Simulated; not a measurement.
In PBEsol (plane waves, PAW), ZnGeP₂ in the chalcopyrite structure (I-42d) relaxes to a = 5.424 Å, c = 10.710 Å. Zn has 4 nearest neighbours from 2.34 Å (tetrahedral); Ge has 4 nearest neighbours from 2.33 Å (tetrahedral); P has 4 nearest neighbours from 2.33 Å (tetrahedral). Against the elements it lies at -0.21 eV/atom, with no fitted shifts.

It is gapped at this level: 1.07 eV (indirect). The valence maximum lies at Γ and the conduction minimum on the M–S line, 34 % of the way from M (4 equivalent valleys). The screened hybrid HSE06 puts the gap at 1.85 eV. Gap from PBEsol with spin–orbit coupling: 1.06 eV. Electrons at the band edge weigh 0.26, 0.27, 0.96 mₑ (principal values). The hole mass is 0.096, 0.34, 0.34 mₑ (principal values).

The bulk modulus is 83.2 GPa. The relaxed-ion elastic constants in GPa are C11 = 131, C12 = 59.1, C13 = 60.2, C33 = 130, C44 = 66.1, C66 = 65.6. The elastic constants imply a Debye temperature near 427 K. Perturbation theory gives ε∞ = 12.2 (xx = yy), 12.5 (zz). Born charges are Zn +1.50, Ge +2.10, P -1.80 e. Bader charges are Zn +0.55, Ge +0.68, P -0.62 e.

Measured, for comparison: gap (eV) 2.05 [pseudodirect; temperature not stated; sources disagree; as given in Sergey N. Rashkeev, Sukit Limpijumnong, Walter R. L. Lambrecht, Physical review. B, Condensed matter (1999), arXiv:cond-mat/9809378] against 1.07 (1.06 with spin–orbit coupling); HSE06 1.85; a (Å) 5.463 [temperature not stated; as given in Sergey N. Rashkeev, Sukit Limpijumnong, Walter R. L. Lambrecht, Physical review. B, Condensed matter (1999), arXiv:cond-mat/9809378] against 5.424; c (Å) 10.740 [temperature not stated; as given in Sergey N. Rashkeev, Sukit Limpijumnong, Walter R. L. Lambrecht, Physical review. B, Condensed matter (1999), arXiv:cond-mat/9809378] against 10.710. The calculation is for a static lattice.

The PBEsol relaxation kept the symmetry of its start. The references are the lowest solids computed at this level, not always the standard phases. Spin–orbit coupling is left out wherever it is not named.

Potentials: the later of the program's two PAW sets.
